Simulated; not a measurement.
# AlC₂ (doublet): trial inputs and their diagnosis at distance C1–Al2 = 1.701 Å

2 inputs are run for AlC₂ (doublet) as typed; the log has to tell whether the result can be used and what must change.

The runs use an electronic-structure code, Gaussian basis; the settings change from run to run.

47 further runs of the same task are left out: 18 for a known fault of the program, 1 for a mislabelled method, 20 that didn't finish, 8 set aside as unsound or not needed.

### 1 The system

The geometry derives from a PBE0/def2-TZVP stationary point (not a proven minimum). One bond is set to the value named and the two fragments are kept rigid.

3 atoms, charge 0, spin multiplicity 2.

Atoms are counted from 1 here; the program's logs count them from 0.

Bond lengths: C1–Al2 1.701 Å, Al2–C3 1.920 Å. Angles: C1–Al2–C3 180.0°.

### 2 Attempt 1

The input, in.yaml:

```yaml
crystal:
  periodic: [false, false, false]
  atoms:
    - {symbol: C, position_ang: [0.000000, 0.000000, 0.938810]}
    - {symbol: Al, position_ang: [0.000000, 0.000000, 0.038641]}
    - {symbol: C, position_ang: [0.000000, 0.000000, -0.977450]}
basis:
  gaussian: {orbitals: cc-pVDZ}
magnetization: {spin_polarized: false, initial_magnetization: 1}
correlation: {active_space: {window: {electrons: 3, orbitals: 5}}}
accuracy: high
```

The run is started by

```bash
dft run in.yaml --threads 1 --pin off --events-out ev --progress --plain --max-ram 2393MiB
```

Output:

```text
Functional definition: HF
  name "HF"
  cite "Fock, Z. Phys. 61, 126 (1930) doi:10.1007/BF01340294"
  parent pbe
  exchange = exact_x
  correlation = 0
895 factors; integrals over basis functions are off by at most 3.3e-9 eV
mean field evaluation 1: about -8562.8490 eV, gradient 2.7e1 eV
mean field evaluation 2: about -8563.1526 eV, gradient 2.7e1 eV
mean field evaluation 4: about -8564.4433 eV, gradient 5.5e0 eV
mean field evaluation 8: about -8564.6426 eV, gradient 1.5e0 eV
mean field evaluation 16: about -8564.6824 eV, gradient 1.5e-3 eV
mean field evaluation 32: about -8564.3554 eV, gradient 8.4e-2 eV
mean field evaluation 64: about -8564.6824 eV, gradient 1.5e-3 eV
mean field -8564.68239471 eV, -314.7462726554 hartree, gradient 2.7e-8 eV, S^2 0.750000; 5 other end points of the search recorded, 0 dependent functions left out
reference -8564.68239471 eV, -314.7462726554 hartree; 13, 12 occupied and 33, 34 virtual orbitals, 895 factors
state -8565.29564964 eV, -314.7688093584 hartree
1 active orbitals were swapped for others, from the solution at -8565.28465862 eV, -314.7684054457 hartree to that at -8565.29564964 eV, -314.7688093584 hartree; typed "places" are swapped only where nearly empty or full, and so, without "given_window_search", are "orbital_numbers", "shells" and a window whose orbitals a file names under [Active]
Total energy: -8565.29564964 eV, -314.7688093584 hartree
```

It took 6 s on 1 thread of AMD EPYC 9R45, shared host.

Diagnosis: The run converged, which proves nothing about the input. The coordinates are scaled by the bohr-ångström factor. The shortest distance is 0.90 Å, against 1.70 Å in the geometry of step 1. Its energy belongs to another geometry. To mend it, restore the coordinates in ångström.

### 3 Attempt 2

The input, in.yaml:

```yaml
crystal:
  periodic: [false, false, false]
  atoms:
    - {symbol: C, position_ang: [0.000000, 0.000000, 1.774017]}
    - {symbol: Al, position_ang: [0.000000, 0.000000, 0.073017]}
    - {symbol: C, position_ang: [0.000000, 0.000000, -1.847033]}
basis:
  gaussian: {orbitals: def2-SVP}
magnetization: {spin_polarized: false, initial_magnetization: 1}
correlation: {active_space: {ras: {orbitals: [5, 1, 33], electrons: 31, max_holes: 2, max_particles: 2}, fixed_orbitals: true}}
output: {forces: true}
```

Launched as before.

Output:

```text
Functional definition: HF
  name "HF"
  cite "Fock, Z. Phys. 61, 126 (1930) doi:10.1007/BF01340294"
  parent pbe
  exchange = exact_x
  correlation = 0
446 factors; integrals over basis functions are off by at most 8.2e-4 eV
mean field evaluation 1: about -8613.7616 eV, gradient 4.8e1 eV
mean field evaluation 2: about -8613.7665 eV, gradient 4.8e1 eV
mean field evaluation 4: about -8622.9867 eV, gradient 1.7e1 eV
mean field evaluation 8: about -8625.5370 eV, gradient 2.0e0 eV
mean field evaluation 16: about -8625.5578 eV, gradient 3.9e-3 eV
mean field evaluation 32: about -8627.0654 eV, gradient 1.6e0 eV
mean field evaluation 64: about -8627.5568 eV, gradient 4.0e-3 eV
mean field evaluation 96: about -8626.5762 eV, gradient 4.0e-6 eV
mean field evaluation 128: about -8625.3343 eV, gradient 5.8e-1 eV
mean field evaluation 160: about -8627.5409 eV, gradient 1.1e0 eV
mean field evaluation 192: about -8627.5536 eV, gradient 4.3e-1 eV
mean field evaluation 224: about -8624.4755 eV, gradient 5.7e0 eV
mean field evaluation 256: about -8626.6151 eV, gradient 3.1e-1 eV
mean field evaluation 288: about -8625.5578 eV, gradient 5.8e-6 eV
mean field -8627.55675026 eV, -317.0568626039 hartree, gradient 1.7e-6 eV, S^2 0.750000; 23 other end points of the search recorded, 0 dependent functions left out
reference -8627.55675026 eV, -317.0568626039 hartree; 13, 12 occupied and 33, 34 virtual orbitals, 446 factors
Error: 31 electrons in 39 orbitals form no window around the highest filled level of the reference
```

It took 1.4 s on 1 thread of AMD EPYC 9R45, shared host.

**Diagnosis.** The run stopped with an error. The electron count of the restricted space is wrong. To mend it, count the correlated electrons again.

### 4 Summary

| attempt | level | ended | cause | time |
| --- | --- | --- | --- | --- |
| 1 | CASSCF(3,5)/cc-pVDZ | converged | the coordinates are scaled by the bohr-ångström factor | 6 s |
| 2 | CISD/def2-SVP | stopped by an error | the electron count of the restricted space is wrong | 1.4 s |

1 converged, 1 stopped by an error. The input that converges on a wrong geometry or spin is the dangerous one: no error points at it, so geometry and ⟨S²⟩ have to be checked.
